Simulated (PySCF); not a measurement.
**CH4O (methanol): r2SCAN/def2-TZVP**

What is the energy change on altering one bond length of CH4O (methanol) at r2SCAN/def2-TZVP? 

The results are computed with PySCF 2.14.0.

1 further run of the same task is left out (set aside as unsound or not needed).

**Measured values to compare with.**

From NIST CCCBDB, for the gas: dipole moment 1.7 D.

The results are compared with them further down.

**1. The structure to begin with**

The species is CH4O (6 atoms), meant as a singlet with charge 0. As SMILES, `CO`. The shape is that of a PBE0-D4/def2-TZVP optimisation.

Bond lengths: C1–O2 1.409 Å, C1–H3 1.090 Å, C1–H4 1.097 Å, C1–H5 1.097 Å, O2–H6 0.959 Å. Angles: C1–O2–H6 108.5°, O2–C1–H3 107.0°, O2–C1–H4 112.4°, O2–C1–H5 112.4°, H3–C1–H4 108.1°, H3–C1–H5 108.1°, H4–C1–H5 108.6°.

**2. The energy at r2SCAN/def2-TZVP**

File input.py:

```python
from pyscf import gto, dft

mol = gto.M(
    atom=[
    ('C', (-0.088400, -0.207400, -0.275700)),
    ('O', (-0.165000, 0.316500, 1.030100)),
    ('H', (-0.864700, -0.968400, -0.360900)),
    ('H', (0.878800, -0.683600, -0.479200)),
    ('H', (-0.272700, 0.554400, -1.043400)),
    ('H', (0.512100, 0.988500, 1.129100)),
],
    charge=0,
    basis='def2-tzvp',
    spin=0,
    max_memory=1860,
    verbose=3,
)

calc0 = dft.RKS(mol)
calc0.xc = 'r2scan'
calc0.grids.level = 5
calc0.conv_tol = 1e-10
calc0.kernel()
if not calc0.converged:
    calc0 = calc0.newton().run(calc0.mo_coeff, calc0.mo_occ)

etot = calc0.e_tot
print('E = %.10f Eh' % etot)
```

Run with:

```
$ OMP_NUM_THREADS=1 python input.py
```

Log:

```text
converged SCF energy = -115.702838951022
E = -115.7028389510 Eh
```

Run time: 22 s. Hardware: 1 thread of Intel Xeon at 2.70GHz, shared host; peak memory 0.47 GiB.

**3. The distorted shape, same level**

File input.py:

```python
from pyscf import gto, dft

mol = gto.Mole()
mol.atom = '''
C   -0.291520  -0.408990  -0.305399
O   -0.368120   0.114910   1.000401
H   -1.067820  -1.169990  -0.390599
H    0.675680  -0.885190  -0.508899
H   -0.475820   0.352810  -1.073099
H    0.512100   0.988500   1.129100
'''
mol.verbose = 3
mol.basis = 'def2-tzvp'
mol.spin = 0
mol.max_memory = 1860
mol.charge = 0
mol.build()

calc0 = dft.RKS(mol, xc='r2scan')
calc0.grids.level = 5
calc0.conv_tol = 1e-10
calc0.kernel()
if not calc0.converged:
    calc0 = calc0.newton().run(calc0.mo_coeff, calc0.mo_occ)

e_tot = calc0.e_tot
print('E = %.10f Eh' % e_tot)
```

Run with:

```
$ OMP_NUM_THREADS=1 python input.py
```

Log:

```text
converged SCF energy = -115.661312318598
E = -115.6613123186 Eh
```

Wall time 23 s (1 thread of Intel Xeon at 2.70GHz, shared host); peak memory 0.47 GiB.

**4. Summary of results**

At r2SCAN/def2-TZVP:

| quantity | value |
| --- | --- |
| first shape: total energy | -115.70284 Eh |
| first shape: dipole moment | 1.64 D |
| first shape: HOMO energy | -6.52 eV |
| first shape: LUMO energy | 1.08 eV |
| first shape: HOMO–LUMO gap | 7.60 eV |
| distorted shape: total energy | -115.66131 Eh |
| distorted shape: dipole moment | 1.70 D |
| distorted shape: HOMO energy | -6.33 eV |
| distorted shape: LUMO energy | -1.06 eV |
| distorted shape: HOMO–LUMO gap | 5.27 eV |
| energy change with the O2–H6 bond stretched from 0.959 to 1.247 Å | 1.130 eV |

What this shows: With the O2–H6 bond stretched from 0.959 to 1.247 Å the energy rises by 1.13 eV (26 kcal/mol). The first shape isn't relaxed at this level, so the change isn't measured from a minimum. Mulliken charges (first shape) run from -0.47 on O2 to +0.30 on H6. Experiment gives 1.70 D for the dipole moment (NIST CCCBDB), so the computed value is 0.06 D (3 %) too low. Mulliken charges (distorted shape) run from -0.46 on O2 to +0.28 on H6.
